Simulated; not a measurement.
# H₂O (singlet): correlated methods under varied settings at distance O1–H2 = 0.765 Å

Aim: run H₂O (singlet) at one geometry under a spread of methods and options, and see what each costs and gives.

The runs use an electronic-structure code, Gaussian basis; the settings change from run to run.

28 further runs of the same task are left out: 1 for a mislabelled method, 21 that didn't finish, 6 set aside as unsound or not needed.

**1. The geometry**

The geometry derives from a PBE0/def2-TZVP stationary point (not a proven minimum). One bond is set to the value named and the two fragments are kept rigid.

3 atoms, charge 0, spin multiplicity 1.

Atoms are counted from 1 here; the program's logs count them from 0.

Bond lengths: O1–H2 0.765 Å, O1–H3 0.960 Å. Angles: H2–O1–H3 105.1°.

**2. CASCI(4,3)/STO-3G**

Contents of in.yaml:

```yaml
crystal:
  periodic: [false, false, false]
  atoms:
    - {symbol: O, position_ang: [0.000000, -0.058697, -0.008638]}
    - {symbol: H, position_ang: [0.000000, 0.406689, -0.615796]}
    - {symbol: H, position_ang: [0.000000, 0.525031, 0.752912]}
basis:
  gaussian: {orbitals: STO-3G}
correlation: {active_space: {window: {electrons: 4, orbitals: 3}, fixed_orbitals: true, states: [{multiplicity: 1, weights: [1, 0.5]}, {multiplicity: 3, weights: [1]}], root: 0}}
```

Started as:

```
$ dft run in.yaml --threads 1 --pin off --events-out ev --progress --plain --max-ram 2393MiB
```

The program printed:

```text
Functional definition: HF
  name "HF"
  cite "Fock, Z. Phys. 61, 126 (1930) doi:10.1007/BF01340294"
  parent pbe
  exchange = exact_x
  correlation = 0
92 factors; integrals over basis functions are off by at most 3.4e-8 eV
mean field evaluation 1: about -2036.5194 eV, gradient 1.7e1 eV
mean field evaluation 2: about -2036.5355 eV, gradient 1.7e1 eV
mean field evaluation 4: about -2037.3989 eV, gradient 3.9e-1 eV
mean field evaluation 8: about -2037.3986 eV, gradient 3.5e-5 eV
mean field -2037.39858319 eV, -74.8730169339 hartree, gradient 9.3e-7 eV, S^2 0.000000; 0 other end points of the search recorded, 0 dependent functions left out
reference -2037.39858319 eV, -74.8730169339 hartree; 5, 5 occupied and 2, 2 virtual orbitals, 92 factors
state -2037.49786739 eV, -74.8766655609 hartree
state -2023.31334713 eV, -74.3553940560 hartree
state -2025.34639145 eV, -74.4301070569 hartree
Total energy: -2037.49786739 eV, -74.8766655609 hartree
```

Wall time 0.06 s (1 thread of Intel Xeon Platinum 8488C, shared host).

From the report: 5 determinants; active occupations (of the averaged states) 1.99, 1.40, 0.61.

**3. BCCD on UHF/STO-3G**

Contents of in.yaml:

```yaml
crystal:
  periodic: [false, false, false]
  atoms:
    - {symbol: O, position_ang: [0.000000, -0.058697, -0.008638]}
    - {symbol: H, position_ang: [0.000000, 0.406689, -0.615796]}
    - {symbol: H, position_ang: [0.000000, 0.525031, 0.752912]}
basis:
  gaussian: {orbitals: STO-3G}
magnetization: {spin_polarized: true, initial_magnetization: 0}
correlation: {method: bccd, electrons: outside_noble_gas}
```

The command is unchanged.

The program printed, shortened:

```text
Functional definition: HF
  name "HF"
  cite "Fock, Z. Phys. 61, 126 (1930) doi:10.1007/BF01340294"
  parent pbe
[...]
91 factors; integrals over basis functions are off by at most 5.5e-6 eV
[...]
mean field -2037.39858049 eV, -74.8730168346 hartree, gradient 6.5e-7 eV, S^2 0.000000; 0 other end points of the search recorded, 0 dependent functions left out
1 core orbitals not correlated: weight in the atoms' cores, before any rotation towards them, 1.000 or more for the frozen orbitals, at most 0.000 for the correlated occupied ones
reference -2037.39858049 eV, -74.8730168346 hartree; 4, 4 occupied and 2, 2 virtual orbitals, 91 factors
second order -0.77948146 eV of doubles, -0.00000000 eV of singles
cycle   1  -0.97924619 eV  change   -2.0e-1 eV  update   2.8e-2
[...]
cycle   7  -1.06702051 eV  change   -1.9e-6 eV  update   1.7e-6
Total energy: -2038.46560100 eV, -74.9122291152 hartree
```

Run time: 0.09 s. Hardware: 1 thread of Intel Xeon Platinum 8488C, shared host.

From the report: ⟨S²⟩ of the determinant 0.000 (pure singlet: 0.00); correlation -1.0670 eV; largest double amplitude 0.05.

**4. NEVPT2(4,4)/6-31G**

Contents of in.yaml:

```yaml
crystal:
  periodic: [false, false, false]
  atoms:
    - {symbol: O, position_ang: [0.000000, -0.058697, -0.008638]}
    - {symbol: H, position_ang: [0.000000, 0.406689, -0.615796]}
    - {symbol: H, position_ang: [0.000000, 0.525031, 0.752912]}
basis:
  gaussian: {orbitals: 6-31G}
hamiltonian: {pseudopotentials: {relativity: scalar}}
correlation: {method: sc_nevpt2, electrons: all, active_space: {window: {electrons: 4, orbitals: 4}}}
```

Launched as before.

The program printed, shortened:

```text
Functional definition: HF
  name "HF"
  cite "Fock, Z. Phys. 61, 126 (1930) doi:10.1007/BF01340294"
  parent pbe
[...]
140 factors; integrals over basis functions are off by at most 5.1e-4 eV
[...]
mean field -2067.34847820 eV, -75.9736552745 hartree, gradient 1.5e-6 eV, S^2 0.000000; 0 other end points of the search recorded, 0 dependent functions left out
reference -2067.34847820 eV, -75.9736552745 hartree; 5, 5 occupied and 8, 8 virtual orbitals, 140 factors
state -2068.58904258 eV, -76.0192451749 hartree
state -2068.58904258 eV, -76.0192451749 hartree; corrected -2070.60331045 eV, -76.0932681538 hartree
state -2068.56771652 eV, -76.0184614566 hartree
state -2068.56771652 eV, -76.0184614566 hartree; corrected -2070.62628830 eV, -76.0941125741 hartree
state -2068.56771652 eV, -76.0184614566 hartree; corrected -2070.62628830 eV, -76.0941125741 hartree
WARN: the results are in doubt because another end's mean lies 0.021 eV lower, and its corrected mean 0.023 eV higher
Total energy: -2070.62628830 eV, -76.0941125741 hartree
Relativity: scalar
In doubt: another end's mean lies 0.021 eV lower, and its corrected mean 0.023 eV higher
```

Wall time 0.27 s (1 thread of Intel Xeon Platinum 8488C, shared host).

From the report: 36 determinants; active occupations 1.99, 1.98, 0.02, 0.01. Mind the lines of doubt at the end of the log.

**5. BCCD(T) on RHF/aug-cc-pVDZ**

Contents of in.yaml:

```yaml
crystal:
  periodic: [false, false, false]
  atoms:
    - {symbol: O, position_ang: [0.000000, -0.058697, -0.008638]}
    - {symbol: H, position_ang: [0.000000, 0.406689, -0.615796]}
    - {symbol: H, position_ang: [0.000000, 0.525031, 0.752912]}
basis:
  gaussian: {orbitals: aug-cc-pVDZ}
magnetization: {spin_polarized: false}
correlation: {method: bccd_t, electrons: outside_noble_gas}
scf: {lower_state_search: off}
```

Same command.

The program printed, shortened:

```text
Functional definition: HF
  name "HF"
  cite "Fock, Z. Phys. 61, 126 (1930) doi:10.1007/BF01340294"
  parent pbe
[...]
385 factors; integrals over basis functions are off by at most 7.3e-4 eV
[...]
mean field -2067.67696399 eV, -75.9857269050 hartree, gradient 1.2e-6 eV, S^2 0.000000; 0 other end points of the search recorded, 0 dependent functions left out
1 core orbitals not correlated: weight in the atoms' cores, before any rotation towards them, 1.000 or more for the frozen orbitals, at most 0.000 for the correlated occupied ones
reference -2067.67696399 eV, -75.9857269050 hartree; 4, 4 occupied and 36, 36 virtual orbitals, 385 factors
second order -5.74294912 eV of doubles, -0.00000000 eV of singles
cycle   1  -5.84666522 eV  change   -1.0e-1 eV  update   4.6e-2
[...]
cycle   9  -5.96151100 eV  change    1.6e-6 eV  update   1.9e-6
perturbative correction -0.13514237 eV, -0.0049663906 hartree
Total energy: -2073.77361736 eV, -76.2097747838 hartree
Checks for a lower state left out: stability, starts, cluster_reference, orbital_swaps, neighbouring_geometries, increment
```

Run time: 0.42 s. Hardware: 1 thread of Intel Xeon Platinum 8488C, shared host.

From the report: correlation -6.0967 eV; largest double amplitude 0.03.

**6. CCSD/def2-SVP**

Contents of in.yaml:

```yaml
crystal:
  periodic: [false, false, false]
  atoms:
    - {symbol: O, position_ang: [0.000000, -0.058697, -0.008638]}
    - {symbol: H, position_ang: [0.000000, 0.406689, -0.615796]}
    - {symbol: H, position_ang: [0.000000, 0.525031, 0.752912]}
basis:
  gaussian: {orbitals: def2-SVP}
magnetization: {spin_polarized: true, initial_magnetization: 0}
hamiltonian: {xc: {name: PBE0}}
correlation: {method: ccsd, electrons: outside_noble_gas}
```

Launched as before.

The program printed, shortened:

```text
Functional definition: PBE0
  name "PBE0"
  cite "Adamo & Barone, J. Chem. Phys. 110, 6158 (1999) doi:10.1063/1.478522"
  cite "Perdew, Burke & Ernzerhof, Phys. Rev. Lett. 77, 3865 (1996) doi:10.1103/PhysRevLett.77.3865"
  parent pbe
[...]
230 factors; integrals over basis functions are off by at most 1.5e-3 eV
[...]
mean field -2073.87346487 eV, -76.2134441121 hartree, gradient 1.9e-6 eV, S^2 0.000000; 0 other end points of the search recorded, 0 dependent functions left out
1 core orbitals not correlated: weight in the atoms' cores, before any rotation towards them, 1.000 or more for the frozen orbitals, at most 0.000 for the correlated occupied ones
reference -2065.40673522 eV, -75.9022975364 hartree; 4, 4 occupied and 19, 19 virtual orbitals, 230 factors
second order -5.34250544 eV of doubles, -0.03703827 eV of singles
cycle   1  -5.50316366 eV  change   -1.2e-1 eV  update   2.7e-2
[...]
cycle   7  -5.59572250 eV  change   -4.1e-6 eV  update   7.9e-6
Total energy: -2071.00245772 eV, -76.1079365453 hartree
```

It took 0.42 s on 1 thread of Intel Xeon Platinum 8488C, shared host.

From the report: ⟨S²⟩ of the determinant 0.000 (pure singlet: 0.00); correlation -5.5957 eV; T1 0.004; largest double amplitude 0.05. The orbitals are Kohn-Sham ones, so correlation energy and T1 don't compare with those on Hartree-Fock orbitals.

**7. MRCISD+Q(2,6)/6-31G**

Contents of in.yaml:

```yaml
crystal:
  periodic: [false, false, false]
  atoms:
    - {symbol: O, position_ang: [0.000000, -0.058697, -0.008638]}
    - {symbol: H, position_ang: [0.000000, 0.406689, -0.615796]}
    - {symbol: H, position_ang: [0.000000, 0.525031, 0.752912]}
basis:
  gaussian: {orbitals: 6-31G}
correlation: {method: fic_mrcisd_q, electrons: outside_noble_gas, active_space: {window: {electrons: 2, orbitals: 6}}}
```

Same command.

The program printed, shortened:

```text
Functional definition: HF
  name "HF"
  cite "Fock, Z. Phys. 61, 126 (1930) doi:10.1007/BF01340294"
  parent pbe
[...]
140 factors; integrals over basis functions are off by at most 5.1e-4 eV
[...]
mean field -2066.01989412 eV, -75.9248307103 hartree, gradient 1.5e-6 eV, S^2 0.000000; 0 other end points of the search recorded, 0 dependent functions left out
reference -2066.01989412 eV, -75.9248307103 hartree; 5, 5 occupied and 8, 8 virtual orbitals, 140 factors
state -2066.68328085 eV, -75.9492097229 hartree
contracted CI cycle   1: correlation 0.00000000 eV, 0.0000000000 hartree, residual 1.66e1 eV
contracted CI cycle   2: correlation -2.56700929 eV, -0.0943358515 hartree, residual 2.85e0 eV
contracted CI cycle   3: correlation -2.66329214 eV, -0.0978741810 hartree, residual 7.64e-1 eV
contracted CI cycle   4: correlation -2.67099971 eV, -0.0981574290 hartree, residual 2.37e-1 eV
contracted CI cycle   5: correlation -2.67180600 eV, -0.0981870594 hartree, residual 6.80e-2 eV
contracted CI cycle   6: correlation -2.67186736 eV, -0.0981893143 hartree, residual 2.24e-2 eV
contracted CI cycle   7: correlation -2.67187423 eV, -0.0981895669 hartree, residual 7.37e-3 eV
contracted CI cycle   8: correlation -2.67187494 eV, -0.0981895931 hartree, residual 2.64e-3 eV
contracted CI cycle   9: correlation -2.67187503 eV, -0.0981895963 hartree, residual 9.03e-4 eV
state -2066.68328085 eV, -75.9492097229 hartree; corrected -2069.42920735 eV, -76.0501206608 hartree
WARN: 2 active orbitals are nearly empty or full. The corrections depend on them more than the energy does, and are more stable in an active space without them
Total energy: -2069.42920735 eV, -76.0501206608 hartree
```

It took 0.76 s on 1 thread of Intel Xeon Platinum 8488C, shared host.

From the report: 36 determinants; active occupations 1.98, 0.02, 0.00, 0.00, 0.00, 0.00. 

**8. The runs in one table**

Where basis and cores are those of an earlier FCI/6-31G run (-2069.4643 eV), and the state is the same kind, the miss against it is given. † marks a result that the program doubts.

```tsv
level	correlated	functions	energy (eV)	from FCI (meV)	time
CASCI(4,3)/STO-3G (lowest root of an average)		7	-2037.4979		0.06 s
BCCD on UHF/STO-3G	outside noble gas	7	-2038.4656		0.09 s
NEVPT2(4,4)/6-31G (relativity set) †	all	13	-2070.6263		0.27 s
BCCD(T) on RHF/aug-cc-pVDZ	outside noble gas	41	-2073.7736		0.42 s
CCSD/def2-SVP (on PBE0 orbitals)	outside noble gas	24	-2071.0025		0.42 s
MRCISD+Q(2,6)/6-31G †	outside noble gas	13	-2069.4292	35.1	0.76 s
```

**9. Results**

```
quantity                                                  value
    runs                                                      6
quickest  CASCI(4,3)/STO-3G (lowest root of an average), 0.06 s
 slowest                          MRCISD+Q(2,6)/6-31G †, 0.76 s
```

What this shows: Total energies in different bases, with other cores or another treatment of relativity can't be set against each other. MRCISD+Q(2,6)/6-31G † took 13 times as long as CASCI(4,3)/STO-3G (lowest root of an average); the jobs differ in more than the method.
